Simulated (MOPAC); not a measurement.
A run for MOPAC: AM1 on CH4S (SMILES CS), a point of a torsion scan.

```
AM1 1SCF PRECISE CHARGE=0 THREADS=1
CH4S

C     -0.50992345 1     0.01159126 1     0.01525468 1
S      1.15649834 1     0.74194021 1    -0.13699205 1
H     -0.61041843 1    -0.46490566 1     0.98316214 1
H     -1.22416565 1     0.82184422 1    -0.08537464 1
H     -0.65783781 1    -0.71480030 1    -0.77943695 1
H      1.78209819 1    -0.13552923 1     0.64271999 1
```

Program output:

```
*******************************************************************************
 **                                                                           **
 **                              MOPAC v23.2.5                                **
 **                                                                           **
 *******************************************************************************
 ** MOPAC's Digital Object Identifier: https://doi.org/10.5281/zenodo.6511958 **
 **                                                                           **
 ** Please cite the open-source release paper for use of this MOPAC version:  **
 ** J. E. Moussa and J. J. P. Stewart (2026)                                  **
 ** MOPAC: An open-source semiempirical molecular orbital program             **
 ** J. Open Source Softw., 11(119), 8025, https://doi.org/10.21105/joss.08025 **
 *******************************************************************************

                              AM1 CALCULATION RESULTS

 *******************************************************************************
 *  AM1        - The AM1 Hamiltonian to be used
 *
 *
 *
 *                 CHARGE ON SYSTEM = 0
 *
 *
 *
 *  PRECISE    - TIGHTER CRITERIA TO BE USED
 *  1SCF       - DO 1 SCF AND THEN STOP
 *  THREADS=1  - MULTI-THREADING NOT USED
 *  T=         - A TIME OF 172800.0 SECONDS REQUESTED
 *  DUMP=N     - RESTART FILE WRITTEN EVERY 7200.0 SECONDS REQUESTED
 *******************************************************************************
AM1 1SCF PRECISE CHARGE=0 THREADS=1
 CH4S

   ATOM   CHEMICAL          X               Y               Z
  NUMBER   SYMBOL      (ANGSTROMS)     (ANGSTROMS)     (ANGSTROMS)

     1       C         -0.50992345  *   0.01159126  *   0.01525468  *
     2       S          1.15649834  *   0.74194021  *  -0.13699205  *
     3       H         -0.61041843  *  -0.46490566  *   0.98316214  *
     4       H         -1.22416565  *   0.82184422  *  -0.08537464  *
     5       H         -0.65783781  *  -0.71480030  *  -0.77943695  *
     6       H          1.78209819  *  -0.13552923  *   0.64271999  *



          CARTESIAN COORDINATES

    NO.       ATOM           X           Y           Z

     1         C         -0.5099      0.0116      0.0153
     2         S          1.1565      0.7419     -0.1370
     3         H         -0.6104     -0.4649      0.9832
     4         H         -1.2242      0.8218     -0.0854
     5         H         -0.6578     -0.7148     -0.7794
     6         H          1.7821     -0.1355      0.6427

  H: (AM1): M.J.S. DEWAR ET AL, J. AM. CHEM. SOC. 107 3902-3909 (1985)
  C: (AM1): M.J.S. DEWAR ET AL, J. AM. CHEM. SOC. 107 3902-3909 (1985)
  S: (AM1): M.J.S. DEWAR, Y-C YUAN, INORGANIC CHEMISTRY, 29, 3881:3890,  (1990)

           Empirical Formula: C H4 S  =     6 atoms



      MOLECULAR POINT GROUP   :   C1


      RHF CALCULATION, NO. OF DOUBLY OCCUPIED LEVELS = 7


 -------------------------------------------------------------------------------
 AM1 1SCF PRECISE CHARGE=0 THREADS=1
 CH4S



     1SCF WAS SPECIFIED, SO BFGS WAS NOT USED
     SCF FIELD WAS ACHIEVED


                              AM1 CALCULATION
                                                       MOPAC v23.2.5 Linux




          FINAL HEAT OF FORMATION =         -2.12360 KCAL/MOL =      -8.88514 KJ/MOL


          COSMO AREA              =         82.57 SQUARE ANGSTROMS
          COSMO VOLUME            =         65.84 CUBIC ANGSTROMS

          IONIZATION POTENTIAL    =          9.005046 EV
          HOMO LUMO ENERGIES (EV) =         -9.005  0.800
          NO. OF FILLED LEVELS    =          7
          MOLECULAR WEIGHT        =         48.1026         POINT GROUP:  C1

          MOLECULAR DIMENSIONS (Angstroms)

            Atom       Atom       Distance
            H     6    H     4     3.23795
            S     2    H     3     2.18373
            H     5    H     4     1.51807


          SCF CALCULATIONS        =          1





   ATOM   CHEMICAL          X               Y               Z
  NUMBER   SYMBOL      (ANGSTROMS)     (ANGSTROMS)     (ANGSTROMS)

     1       C         -0.50992345  *   0.01159126  *   0.01525468  *
     2       S          1.15649834  *   0.74194021  *  -0.13699205  *
     3       H         -0.61041843  *  -0.46490566  *   0.98316214  *
     4       H         -1.22416565  *   0.82184422  *  -0.08537464  *
     5       H         -0.65783781  *  -0.71480030  *  -0.77943695  *
     6       H          1.78209819  *  -0.13552923  *   0.64271999  *

                             CARTESIAN COORDINATES

   1    C       -0.509923450     0.011591260     0.015254680
   2    S        1.156498340     0.741940210    -0.136992050
   3    H       -0.610418430    -0.464905660     0.983162140
   4    H       -1.224165650     0.821844220    -0.085374640
   5    H       -0.657837810    -0.714800300    -0.779436950
   6    H        1.782098190    -0.135529230     0.642719990


           Empirical Formula: C H4 S  =     6 atoms



      MOLECULAR POINT GROUP   :   C1


                  EIGENVALUES
 -30.07342 -18.50910 -15.31975 -14.68639 -13.56135 -11.61041  -9.00505   0.79965
   1.61112   3.96698   4.03692   4.55582


              NET ATOMIC CHARGES AND DIPOLE CONTRIBUTIONS

  ATOM NO.   TYPE          CHARGE      No. of ELECS.   s-Pop       p-Pop
    1          C          -0.281330        4.2813     1.23103     3.05030
    2          S          -0.056080        6.0561     1.88185     4.17423
    3          H           0.093184        0.9068     0.90682
    4          H           0.111483        0.8885     0.88852
    5          H           0.097443        0.9026     0.90256
    6          H           0.035301        0.9647     0.96470
 DIPOLE           X         Y         Z       TOTAL
 POINT-CHG.    -0.557    -0.341     0.155     0.671
 HYBRID        -0.399    -1.109     0.721     1.382
 SUM           -0.956    -1.450     0.876     1.946


          ATOMIC ORBITAL ELECTRON POPULATIONS

     Atom    s        px        py        pz
    1  C   1.23103   0.96324   1.04162   1.04544
    2  S   1.88185   1.08260   1.41934   1.67229
    3  H   0.90682
    4  H   0.88852
    5  H   0.90256
    6  H   0.96470

 **********************
 *                    *
 * JOB ENDED NORMALLY *
 *                    *
 **********************




 == MOPAC DONE ==
```

The run finished.

Cost: roughly 0.03 core-seconds.
